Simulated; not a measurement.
# CSO (singlet): correlated methods under varied settings at distance O2–S3 = 1.375 Å, part 2 of 2

Gaussian basis; the settings change from run to run. Earlier steps stand in the parts before.

### 7 MP2 on UHF/cc-pVDZ

Input file in.yaml:

```yaml
crystal:
  periodic: [false, false, false]
  atoms:
    - {symbol: C, position_ang: [0.000000, 0.000000, -1.223467]}
    - {symbol: O, position_ang: [0.000000, 0.000000, -0.075767]}
    - {symbol: S, position_ang: [0.000000, 0.000000, 1.299233]}
basis:
  gaussian: {orbitals: cc-pVDZ}
magnetization: {spin_polarized: true, initial_magnetization: 0}
hamiltonian: {pseudopotentials: {relativity: scalar}}
correlation: {method: mp2, electrons: outside_noble_gas}
accuracy: high
```

Run with:

```console
$ dft run in.yaml --threads 1 --pin off --events-out ev --progress --plain --max-ram 2393MiB
```

The program printed:

```text
Functional definition: HF
  name "HF"
  cite "Fock, Z. Phys. 61, 126 (1930) doi:10.1007/BF01340294"
  parent pbe
  exchange = exact_x
  correlation = 0
903 factors; integrals over basis functions are off by at most 3.6e-9 eV
mean field evaluation 1: about -13905.2942 eV, gradient 1.3e1 eV
mean field evaluation 2: about -13905.3034 eV, gradient 1.3e1 eV
mean field evaluation 4: about -13906.3998 eV, gradient 2.5e0 eV
mean field evaluation 8: about -13906.4379 eV, gradient 8.5e-2 eV
mean field evaluation 16: about -13904.4180 eV, gradient 2.0e0 eV
mean field evaluation 32: about -13906.3569 eV, gradient 7.9e-1 eV
mean field evaluation 64: about -13906.3714 eV, gradient 9.6e-1 eV
mean field -13906.43793957 eV, -511.0521681570 hartree, gradient 3.3e-8 eV, S^2 0.000000; 8 other end points of the search recorded, 0 dependent functions left out
7 core orbitals not correlated: weight in the atoms' cores, before any rotation towards them, 1.000 or more for the frozen orbitals, at most 0.000 for the correlated occupied ones
reference -13906.43793957 eV, -511.0521681570 hartree; 8, 8 occupied and 31, 31 virtual orbitals, 903 factors
second order -11.64747913 eV of doubles, -0.00000000 eV of singles
Total energy: -13918.08541870 eV, -511.4802051201 hartree
Relativity: scalar
```

Run time: 1.8 s. Hardware: 1 thread of Arm Neoverse V1, shared host.

From the report: ⟨S²⟩ of the determinant 0.000 (pure singlet: 0.00).

### 8 CCSD(T)/cc-pVDZ

in.yaml: that of step 7 with these lines changed.

```diff
@@ -9,4 +9,3 @@
 magnetization: {spin_polarized: true, initial_magnetization: 0}
-hamiltonian: {pseudopotentials: {relativity: scalar}}
-correlation: {method: mp2, electrons: outside_noble_gas}
-accuracy: high
+hamiltonian: {xc: {name: r2SCAN}}
+correlation: {method: ccsd_t, electrons: valence}
```

The command is unchanged.

The program printed:

```text
Functional definition: r2SCAN
  name "r2SCAN"
  cite "Furness, Kaplan, Ning, Perdew & Sun, J. Phys. Chem. Lett. 11, 8208 (2020) doi:10.1021/acs.jpclett.0c02405"
  cite "Furness, Kaplan, Ning, Perdew & Sun, J. Phys. Chem. Lett. 11, 9248 (2020) doi:10.1021/acs.jpclett.0c03077"
  parent r2scan
  parameter k0 = 0.174
  parameter k1 = 0.065
  parameter a1 = 4.9479
  exchange = r2scan_x(k0 = k0, k1 = k1, a1 = a1)
  correlation = r2scan_c
456 factors; integrals over basis functions are off by at most 1.3e-3 eV
mean field evaluation 1: about -13909.7858 eV, gradient 1.6e1 eV
mean field evaluation 2: about -13909.7867 eV, gradient 1.6e1 eV
mean field evaluation 4: about -13909.0542 eV, gradient 1.9e1 eV
mean field evaluation 8: about -13910.9413 eV, gradient 1.6e-1 eV
mean field evaluation 16: about -13910.9408 eV, gradient 8.1e-6 eV
mean field -13910.94083358 eV, -511.2176464595 hartree, gradient 7.3e-7 eV, S^2 0.000000; 0 other end points of the search recorded, 0 dependent functions left out
7 core orbitals not correlated: weight in the atoms' cores, before any rotation towards them, 1.000 or more for the frozen orbitals, at most 0.000 for the correlated occupied ones
reference -13877.92107530 eV, -510.0041927245 hartree; 8, 8 occupied and 31, 31 virtual orbitals, 456 factors
second order -12.61927592 eV of doubles, -0.52643847 eV of singles
cycle   1  -11.47683835 eV  change     1.6e0 eV  update   2.5e-1
cycle   2  -12.32732005 eV  change   -8.5e-1 eV  update   1.9e-1
cycle   3  -12.47681245 eV  change   -1.5e-1 eV  update   1.7e-2
cycle   4  -12.49261594 eV  change   -1.6e-2 eV  update   5.8e-3
cycle   5  -12.49318472 eV  change   -5.7e-4 eV  update   1.7e-3
cycle   6  -12.49416517 eV  change   -9.8e-4 eV  update   5.9e-4
cycle   7  -12.49376069 eV  change    4.0e-4 eV  update   1.2e-4
cycle   8  -12.49387076 eV  change   -1.1e-4 eV  update   3.7e-5
cycle   9  -12.49388057 eV  change   -9.8e-6 eV  update   6.6e-6
perturbative correction -0.66404027 eV, -0.0244030298 hartree
Total energy: -13891.07899614 eV, -510.4877373966 hartree
```

Wall time 3.5 s (1 thread of Arm Neoverse V1, shared host).

From the report: ⟨S²⟩ of the determinant 0.000 (pure singlet: 0.00); correlation -13.1579 eV; T1 0.012; largest double amplitude 0.08. The orbitals are Kohn-Sham ones, so correlation energy and T1 don't compare with those on Hartree-Fock orbitals.

### 9 MP2 on RHF/aug-cc-pVDZ

Input file in.yaml:

```yaml
crystal:
  periodic: [false, false, false]
  atoms:
    - {symbol: C, position_ang: [0.000000, 0.000000, -1.223467]}
    - {symbol: O, position_ang: [0.000000, 0.000000, -0.075767]}
    - {symbol: S, position_ang: [0.000000, 0.000000, 1.299233]}
basis:
  gaussian: {orbitals: aug-cc-pVDZ, point_charges: [{charge: -1.00, position_ang: [2.566, 0.490, 0.510]}]}
magnetization: {spin_polarized: false}
hamiltonian: {pseudopotentials: {relativity: scalar}}
correlation: {method: mp2, electrons: outside_noble_gas}
```

Launched as before.

The program printed:

```text
Functional definition: HF
  name "HF"
  cite "Fock, Z. Phys. 61, 126 (1930) doi:10.1007/BF01340294"
  parent pbe
  exchange = exact_x
  correlation = 0
740 factors; integrals over basis functions are off by at most 8.8e-4 eV
mean field evaluation 1: about -13906.3152 eV, gradient 1.7e1 eV
mean field evaluation 2: about -13906.3173 eV, gradient 1.7e1 eV
mean field evaluation 4: about -13907.2415 eV, gradient 3.4e0 eV
mean field evaluation 8: about -13907.2743 eV, gradient 1.1e-1 eV
mean field -13907.27443155 eV, -511.0829086704 hartree, gradient 1.5e-6 eV, S^2 0.000000; 0 other end points of the search recorded, 0 dependent functions left out; unrestricted orbitals would lower it
mean field evaluation 16: about -13907.3071 eV, gradient 4.0e-1 eV
7 core orbitals not correlated: weight in the atoms' cores, before any rotation towards them, 1.000 or more for the frozen orbitals, at most 0.000 for the correlated occupied ones
reference -13907.27443155 eV, -511.0829086704 hartree; 8, 8 occupied and 58, 58 virtual orbitals, 740 factors
second order -12.40921378 eV of doubles, -0.00000000 eV of singles
Total energy: -13919.68364533 eV, -511.5389388654 hartree
Relativity: scalar
```

It took 0.84 s on 1 thread of Arm Neoverse V1, shared host.

### 10 CCSD(T) on RHF/6-31++G**

Input file in.yaml:

```yaml
crystal:
  periodic: [false, false, false]
  atoms:
    - {symbol: C, position_ang: [0.000000, 0.000000, -1.223467]}
    - {symbol: O, position_ang: [0.000000, 0.000000, -0.075767]}
    - {symbol: S, position_ang: [0.000000, 0.000000, 1.299233]}
basis:
  gaussian: {orbitals: "6-31++G**", fitting: {mean_field: def2-universal-jkfit}}
magnetization: {spin_polarized: false}
correlation: {method: ccsd_t, electrons: outside_noble_gas}
```

The command is unchanged.

The program printed:

```text
Functional definition: HF
  name "HF"
  cite "Fock, Z. Phys. 61, 126 (1930) doi:10.1007/BF01340294"
  parent pbe
  exchange = exact_x
  correlation = 0
280 factors; integrals over basis functions are off by at most 1.1e-1 eV
mean field evaluation 1: about -13877.1805 eV, gradient 1.7e1 eV
mean field evaluation 2: about -13877.9254 eV, gradient 7.9e0 eV
mean field evaluation 4: about -13878.1418 eV, gradient 1.0e0 eV
mean field evaluation 8: about -13878.1453 eV, gradient 7.8e-7 eV
mean field -13878.14526598 eV, -510.0124315799 hartree, gradient 7.8e-7 eV, S^2 0.000000; 0 other end points of the search recorded, 0 dependent functions left out
7 core orbitals not correlated: weight in the atoms' cores, before any rotation towards them, 1.000 or more for the frozen orbitals, at most 0.000 for the correlated occupied ones
reference -13878.14526598 eV, -510.0124315799 hartree; 8, 8 occupied and 46, 46 virtual orbitals, 280 factors
second order -11.52819430 eV of doubles, -0.00000000 eV of singles
cycle   1  -11.12014197 eV  change    4.1e-1 eV  update   1.9e-1
cycle   2  -11.67837833 eV  change   -5.6e-1 eV  update   1.0e-1
cycle   3  -11.86243095 eV  change   -1.8e-1 eV  update   4.5e-2
cycle   4  -11.85874355 eV  change    3.7e-3 eV  update   1.5e-2
cycle   5  -11.84849124 eV  change    1.0e-2 eV  update   5.9e-3
cycle   6  -11.85169295 eV  change   -3.2e-3 eV  update   1.7e-3
cycle   7  -11.85056521 eV  change    1.1e-3 eV  update   5.1e-4
cycle   8  -11.85050070 eV  change    6.5e-5 eV  update   1.1e-4
cycle   9  -11.85049867 eV  change    2.0e-6 eV  update   4.1e-5
cycle  10  -11.85047825 eV  change    2.0e-5 eV  update   1.2e-5
cycle  11  -11.85048114 eV  change   -2.9e-6 eV  update   5.3e-6
perturbative correction -0.61482560 eV, -0.0225944239 hartree
Total energy: -13890.61057271 eV, -510.4705231531 hartree
```

Run time: 0.72 s. Hardware: 1 thread of Arm Neoverse V1, shared host.

From the report: correlation -12.4653 eV; T1 0.035; largest double amplitude 0.05.

### 11 All runs side by side

 † marks a result that the program doubts.

```
                                                         level         correlated  functions  energy (eV)    time
                                     NEVPT4(SD)(12,6)/STO-3G †  outside noble gas         19  -13723.2529  0.75 s
                                     BCCD(T) on RHF/def2-mTZVP            valence         65  -13892.9804     1 s
                                         BCCD(T) on UHF/STO-3G            valence         19  -13723.6168  0.84 s
                  CASSCF(2,4)/cc-pVDZ (mean of several states)                            46  -13874.4912   3.1 s
                  BCCD on RHF/STO-3G (beside a point charge) †  outside noble gas         19  -13723.0842  0.21 s
                           MP2 on UHF/cc-pVDZ (relativity set)  outside noble gas         46  -13918.0854   1.8 s
                          CCSD(T)/cc-pVDZ (on r2SCAN orbitals)            valence         46  -13891.0790   3.5 s
MP2 on RHF/aug-cc-pVDZ (beside a point charge, relativity set)  outside noble gas         73  -13919.6836  0.84 s
                                      CCSD(T) on RHF/6-31++G**  outside noble gas         61  -13890.6106  0.72 s
```

### 12 Outcome

This closing draws on all 2 parts.

| quantity | value |
| --- | --- |
| runs | 9 |
| quickest | BCCD on RHF/STO-3G (beside a point charge) †, 0.21 s |
| slowest | CCSD(T)/cc-pVDZ (on r2SCAN orbitals), 3.5 s |

In words: Total energies in different bases, with other cores or another treatment of relativity can't be set against each other. CCSD(T)/cc-pVDZ (on r2SCAN orbitals) took 16 times as long as BCCD on RHF/STO-3G (beside a point charge) †; the jobs differ in more than the method.
